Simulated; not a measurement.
Si: from supercell energies to defect levels (C interstitial)

These are results of an electronic-structure code, DFT PBE, scalar-relativistic, plane waves, PAW, not measurements. Settings: 420 eV cutoff, 2×2×2 k-mesh, shifted by half a step, Gaussian smearing of 0.01 eV, collinear spin in charge +1 alone.

Host crystal, relaxed:

```cif
data_structure
_symmetry_space_group_name_H-M 'P 1'
_symmetry_Int_Tables_number 1
_cell_length_a 3.8679
_cell_length_b 3.8679
_cell_length_c 3.8679
_cell_angle_alpha 60.000
_cell_angle_beta 60.000
_cell_angle_gamma 60.000
_cell_volume 40.92
loop_
_atom_site_label
_atom_site_type_symbol
_atom_site_fract_x
_atom_site_fract_y
_atom_site_fract_z
_atom_site_occupancy
Si1 Si 0.75000 0.75000 0.75000 1
Si2 Si 0.50000 0.50000 0.50000 1
```

The C interstitial was set at (0.000, 0.000, 0.000) of the host cell, in a supercell of 32 sites (655 Å³), relaxed at fixed cell in each charge q, from a start with the atoms near it displaced at random. In charges +1, 0 some atom moved by up to 1.7 Å, so the relaxed defect can differ in kind from the start: near the site, 4 Si at 2.37 Å, 6 Si at 2.73 Å became 1 Si at 1.77 Å, 2 Si at 1.85 Å (charge +1); 1 Si at 1.75 Å, 2 Si at 1.82 Å (charge 0). The host's Kohn–Sham gap is 0.61 eV and its static dielectric constant 13.0 (mean). For each charge: the supercell's free energy over the neutral one with q electrons exchanged at the valence band top, F(q) − F(0) + qE_v; the image-charge term; and the term that aligns the potential far from the defect with the host's.

```
 q F(q) − F(0) + qE_v (eV) image charge (eV) alignment (eV)
+1                   -0.250              0.184           0.090
 0                    0.000              0.000           0.000
```

**Question.** Add the terms and find the levels between neighbouring charges, ε(q/q′) = [A(q′) − A(q)]/(q − q′), with and without the two corrections.

**Answer.** A(q): 0.024 eV for +1, 0.000 eV for 0.
```tsv
level	corrected (eV over E_v)	uncorrected (eV)
(+1/0)	-0.02	0.25
```

As a check, a point charge in a simple cubic cell of this volume has q²αe²/(2εL) = 0.181 q² eV (e² = 14.40 eV Å, α = 2.837, L = 8.68 Å); the shape of the real cell can change it somewhat. The term grows as q², so it pushes donor levels down and acceptor levels up. The program doubts the alignment for q = +1, so levels beside it are uncertain by about that term.

**Question.** Which of these charges is lowest with the Fermi level at the valence band top, at mid-gap and at the conduction band bottom?

**Answer.** The line A(q) + qE_F that lies lowest gives the charge: 0 at E_F = 0.00 eV, 0 at E_F = 0.30 eV, 0 at E_F = 0.61 eV. (+1/0) falls outside this Kohn–Sham gap, so the change of charge isn't reached within it; the real gap is usually wider and may hold a localised level, while a level that comes from a carrier in the host's bands only marks the band edge and moves with it. In charge +1 the cell has partly filled levels, from a carrier spread over the host's bands, a defect level that the small cell broadens into a band, or a degenerate defect level, so the levels beside it are doubtful. In charge +1 the extra carrier may sit in the host's bands, sampled away from their edge; a term of -0.02 eV would put the level beside it at that edge (it also undoes corrections that don't apply to a spread carrier) and isn't included above. Without the alignment that the program doubts, the level (+1/0) would lie at 0.07 eV, inside the gap, so these runs don't decide whether the defect changes charge there. Charges beyond those computed could lie lower near the band edges.

**Question.** The neutral defect forms at 3.46 eV with atoms taken from and returned to the elements. What are the formation energies at those three Fermi levels, and what share of sites would hold the defect at 1200 K with E_F at mid-gap, if the host still stood at that temperature?

**Answer.** E_f = E_f(0) + A(q) + qE_F = 3.46, 3.46, 3.46 eV. In the dilute limit the share is exp(−E_f/k_BT) = exp(−3.457/0.1034) = 3.0×10⁻¹⁵, leaving out degeneracy and vibrational entropy. This is the C-rich limit; a poorer supply of C, or a competing compound of it, raises E_f. The small cell and the narrow Kohn–Sham gap leave errors of tenths of an eV or more, which change the share by orders of magnitude.

Cost: 3 runs of about 20 core-minutes in all, on Intel Xeon Platinum 8259CL (Skylake/Cascade Lake) (shared hosts).